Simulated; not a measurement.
Property card for Y$_{2}$C

Y₂C:
```
CELL_PARAMETERS angstrom
      1.78049     1.02797     6.09339
     -1.78049     1.02797     6.09339
      0.00000    -2.05593     6.09339
ATOMIC_POSITIONS crystal
  Y  0.73982 0.73982 0.73982
  Y  0.26018 0.26018 0.26018
  C  0.00000 0.00000 0.00000
```

Space group R-3m (No. 166); conventional cell a = 3.5610 Å, b = 3.5610 Å, c = 18.2802 Å, α = 90.00°, β = 90.00°, γ = 120.00°.

Method: PBEsol (plane waves, PAW). Geometry: relaxed at this level of theory. Other levels are named where they apply.

**Cell and energy**

- Volume per atom = 22.31 Å³
- Density = 4.71 g/cm³
- Formation energy from the elements (no fitted shifts) = -0.33 eV/atom

**Electronic structure**

Electronic character: metallic (no gap)
Density of states at the Fermi level: 1.1 states/eV per atom (mean over ±0.08 eV)
Gap with spin–orbit coupling: none (metallic)

**Mechanics**

* **Bulk modulus (Birch–Murnaghan fit)**: 59.6 GPa
* **Pressure derivative B′**: 4.4
* **Elastic constants (relaxed ions, GPa)**: C11 = 147, C12 = 48.0, C13 = 21.6, C14 = -0.7, C33 = 101, C44 = 12.5
* **Mechanical stability**: stable (all eigenvalues of C positive)
* **Hill bulk and shear moduli**: 62.2 and 28.9 GPa
* **Young's modulus**: 75.0 GPa
* **Poisson's ratio**: 0.30
* **Debye temperature from the elastic constants**: 292 K

**Phonons**

Highest zone-centre frequency: 400 cm^-1
Zone-centre stability: no imaginary mode at Γ

Measured values beside these (the calculation is for a static lattice, so differences also hold thermal and zero-point effects unless the basis says static lattice):

| quantity | measured | PBEsol | basis and source |
|---|---|---|---|
| ΔH_f (eV/atom) | -0.33 | -0.33 | room temperature; 298 K; as given in Amanda Wang, Ryan Kingsbury, Matthew McDermott et al., Scientific Reports (2021), doi:10.1038/s41598-021-94550-5 |

The workflow started from a Materials Project entry (that database holds measured and hypothetical structures alike); the Crystallography Open Database files this formula in space group No. 166, but the cells were not matched. Whether it is the stable phase at ambient conditions was not checked. The cell was relaxed with PBEsol under the symmetry of its start. No spin polarisation was allowed. As this level gives no gap, shear constants depend on the k-mesh and smearing (Fermi–Dirac, 0.1 eV here). As this level gives no gap, phonon frequencies hold no LO–TO term and depend on the k-mesh and smearing (Fermi–Dirac, 0.1 eV here). The references are the lowest solids computed at this level, not always the standard phases. Scalar-relativistic: spin–orbit coupling is off unless named, which matters more the heavier the elements.

Potentials: the later of the program's two PAW sets.
